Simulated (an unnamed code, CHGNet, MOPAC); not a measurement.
Ladder of methods for the equilibrium lattice constant a of fluorite CaF2

Reference value: 5.466 Å (measured, temperature not stated, no zero-point or thermal correction; as tabulated in Råsander and Moram (2015), arXiv:1505.02379).

Q: What do PM6 semi-empirical Hartree-Fock (MOPAC), CHGNet 0.3.0, PBE, r²SCAN, Hartree–Fock give, and how far is each from the reference?

A: 
| level (code) | value (Å) | difference (%) |
|---|---|---|
| PM6 semi-empirical Hartree-Fock (MOPAC) | 5.672 | +3.77 |
| CHGNet 0.3.0 | 5.516 | +0.91 |
| PBE (unnamed code) | 5.511 | +0.82 |
| r²SCAN (unnamed code) | 5.439 | -0.49 |
| Hartree–Fock (unnamed code) | 5.517 | +0.93 |

The reference's temperature isn't stated, so close values are not ranked against it. Off by more than 1.25 %, or 1.75 % on the side where a correction would as a rule narrow the miss (bounds picked here): PM6 semi-empirical Hartree-Fock (MOPAC) (+3.77 %).

The reference isn't brought to a static lattice, while the calculations are for one, so the differences are not the levels' errors alone. A static lattice is as a rule a little smaller than the measured one.  PM6 semi-empirical Hartree-Fock (MOPAC): the method was fitted mainly to molecules. PM6 semi-empirical Hartree-Fock (MOPAC): the run uses a supercell at the zone centre in place of a k mesh. Cutoffs and k meshes differ between the levels. The unnamed code's density-functional and Hartree–Fock values are scalar-relativistic unless marked +SOC, with PAW data made under PBE.

Machine-learned potentials (CHGNet 0.3.0) are trained on DFT data: a solid inside that data is no test of them.

Differences are worked out from the printed values.

The unnamed code is a program for electronic structure.
